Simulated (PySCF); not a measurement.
H2O, triplet, at the geometry of the source list (a higher spin typed on purpose: for a closed-shell molecule this is an excited state), atoms displaced at random by about 0.08 Å a coordinate; B3LYP/def2-SVP, gradient in PySCF.

The PySCF input:
```python
from pyscf import gto, scf, dft

mol = gto.M(
    atom='''
O    -0.14811082    0.53456114   -0.02519942
H    -0.84520671   -0.04688155    0.05995853
H     0.74561196   -0.19114655    0.06199381
''',
    basis='def2-svp',
    spin=2,
    verbose=4,
)

mf = dft.UKS(mol)
mf.xc = 'b3lyp'
mf.grids.level = 1
mf.kernel()
g = mf.nuc_grad_method()
g.grid_response = False
grad = g.kernel()
```

The log (banner, timings and long lists left out):

```
PySCF version 2.14.0

[INPUT] verbose = 4
[INPUT] num. atoms = 3
[INPUT] num. electrons = 10
[INPUT] charge = 0
[INPUT] spin (= nelec alpha-beta = 2S) = 2
[INPUT] symmetry False subgroup None
[INPUT] Mole.unit = angstrom
[INPUT] Symbol           X                Y                Z      unit          X                Y                Z       unit  Magmom
[INPUT]  1 O     -0.148110820000   0.534561140000  -0.025199420000 AA   -0.279888885885   1.010174151435  -0.047620002298 Bohr   0.0
[INPUT]  2 H     -0.845206710000  -0.046881550000   0.059958530000 AA   -1.597209200545  -0.088593289795   0.113305200532 Bohr   0.0
[INPUT]  3 H      0.745611960000  -0.191146550000   0.061993810000 AA    1.409002399600  -0.361214629155   0.117151322318 Bohr   0.0

nuclear repulsion = 8.64122592234015
number of shells = 12
number of NR pGTOs = 38
number of NR cGTOs = 24
basis = def2-svp
ecp = {}

******** <class 'pyscf.dft.uks.UKS'> ********
method = UKS
initial guess = minao
damping factor = 0
level_shift factor = 0
DIIS = <class 'pyscf.scf.diis.CDIIS'>
diis_start_cycle = 1
diis_space = 8
diis_damp = 0
SCF conv_tol = 1e-09
SCF conv_tol_grad = None
SCF max_cycles = 50
direct_scf = True
direct_scf_tol = 1e-13
number electrons alpha = 6  beta = 4
XC library pyscf.dft.libxc version 7.1.2
    S. Lehtola, C. Steigemann, M. J. T. Oliveira, and M. A. L. Marques,  SoftwareX 7, 1–5 (2018)
XC functionals = b3lyp
    P. J. Stephens, F. J. Devlin, C. F. Chabalowski, and M. J. Frisch,  J. Phys. Chem. 98, 11623 (1994)
radial grids:
    Treutler-Ahlrichs [JCP 102, 346 (1995); DOI:10.1063/1.469408] (M4) radial grids

becke partition: Becke, JCP 88, 2547 (1988); DOI:10.1063/1.454033
pruning grids: <function nwchem_prune>
grids dens level: 1
symmetrized grids: False
atomic radii adjust function: <function treutler_atomic_radii_adjust>
small_rho_cutoff = 0
Set gradient conv threshold to 3.16228e-05
tot grids = 10128
init E= -76.2110491377161

cycle= 1 E= -76.0983227819096  delta_E= 0.113  |g|= 0.138  |ddm|= 1.83

cycle= 2 E= -76.1030928056322  delta_E= -0.00477  |g|=  0.1  |ddm|= 0.343

cycle= 3 E= -76.1068628344766  delta_E= -0.00377  |g|= 0.0273  |ddm|= 0.166

cycle= 4 E= -76.1071399738613  delta_E= -0.000277  |g|= 0.00584  |ddm|= 0.0261

cycle= 5 E= -76.1071564924596  delta_E= -1.65e-05  |g|= 0.000753  |ddm|= 0.00914

cycle= 6 E= -76.1071569339942  delta_E= -4.42e-07  |g|= 0.000256  |ddm|= 0.00268

cycle= 7 E= -76.107156991717  delta_E= -5.77e-08  |g|= 3.99e-05  |ddm|= 0.000532

cycle= 8 E= -76.1071569939089  delta_E= -2.19e-09  |g|= 6.48e-06  |ddm|= 0.000219

cycle= 9 E= -76.1071569939573  delta_E= -4.84e-11  |g|= 8.14e-07  |ddm|= 2.89e-05

Extra cycle  E= -76.1071569939584  delta_E= -1.07e-12  |g|= 3.14e-07  |ddm|= 5.45e-06
converged SCF energy = -76.1071569939584  <S^2> = 2.0021002  2S+1 = 3.0013998

******** <class 'pyscf.grad.uks.Gradients'> for <class 'pyscf.dft.uks.UKS'> ********
unit = Eh/Bohr
grid_response = False
--------------- UKS gradients ---------------
         x                y                z
0 O    -0.0204333014    -0.1188915370     0.0162389069
1 H     0.0844820270     0.0684374368    -0.0100483486
2 H    -0.0640643338     0.0504244609    -0.0060519352
----------------------------------------------
```
